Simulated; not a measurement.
Property card for WS2

WS$_{2}$:
```cif
data_S4W2
_chemical_formula_sum 'W2 S4'
_space_group_name_H-M_alt 'P 1'
_space_group_IT_number 1
_cell_length_a 3.18766
_cell_length_b 3.18766
_cell_length_c 14.84956
_cell_angle_alpha 90.000
_cell_angle_beta 90.000
_cell_angle_gamma 120.000
loop_
_space_group_symop_operation_xyz
  'x, y, z'
loop_
_atom_site_label
_atom_site_type_symbol
_atom_site_fract_x
_atom_site_fract_y
_atom_site_fract_z
_atom_site_occupancy
W1 W 0.33333 0.66667 0.25000 1
W2 W 0.66667 0.33333 0.75000 1
S1 S 0.33333 0.66667 0.64420 1
S2 S 0.66667 0.33333 0.14420 1
S3 S 0.66667 0.33333 0.35580 1
S4 S 0.33333 0.66667 0.85580 1
```

Space group P6_3/mmc (No. 194); conventional cell a = b = 3.188 Å, c = 14.850 Å, α = β = 90.00°, γ = 120.00°.

Method: PBE (plane waves, PAW). Geometry: relaxed at this level of theory. Other levels are named where they apply.

Cell and energy:

```json
{
  "volume_per_atom": "21.78 Å³",
  "density": "6.30 g/cm³",
  "Formation energy from the elements (no fitted shifts)": "-0.83 eV/atom"
}
```

Electronic structure:

```json
{
  "band_gap": "1.63 eV (indirect)",
  "valence_band_maximum": "at Γ",
  "conduction_band_minimum": "at K (2 equivalent valleys)",
  "smallest_direct_gap_on_the_standard_path": "1.80 eV",
  "hole_effective_mass": "0.86, 1.5, 1.5 mₑ (principal values)"
}
```

Measured values beside these (the calculation is for a static lattice, so differences also hold thermal and zero-point effects unless the basis says static lattice):

```tsv
quantity	measured	PBE	basis and source
gap (eV)	1.35	1.63 (no spin–orbit coupling)	bulk 2H; room temperature; as given in Carlos M. O. Bastos, Rafael Besse, Juarez L. F. Da Silva et al., Physical Review Materials (2019), arXiv:1903.08112
a (Å)	3.153	3.188	room temperature; 300 K; as given in arXiv:1605.07067
c (Å)	12.323	14.850 (so far off that another phase or state, or a fault of the measured value, is possible)	room temperature; 300 K; as given in arXiv:1605.07067
ΔH_f (eV/atom)	-0.90	-0.83	room temperature; 298 K; as given in Amanda Wang, Ryan Kingsbury, Matthew McDermott et al., Scientific Reports (2021), doi:10.1038/s41598-021-94550-5
```

The cell was relaxed with PBE under the symmetry of its start. No spin polarisation was allowed. The volume lies over 15 % above that of the usual cell of this phase: another minimum, or an error of the functional. A crystal of weakly bound layers computed without a dispersion correction: the cell and the soft elastic constants depend strongly on that. The references are the lowest solids computed at this level, not always the standard phases. Spin–orbit coupling is left out wherever it is not named.

Potentials: the later of the program's two PAW sets.
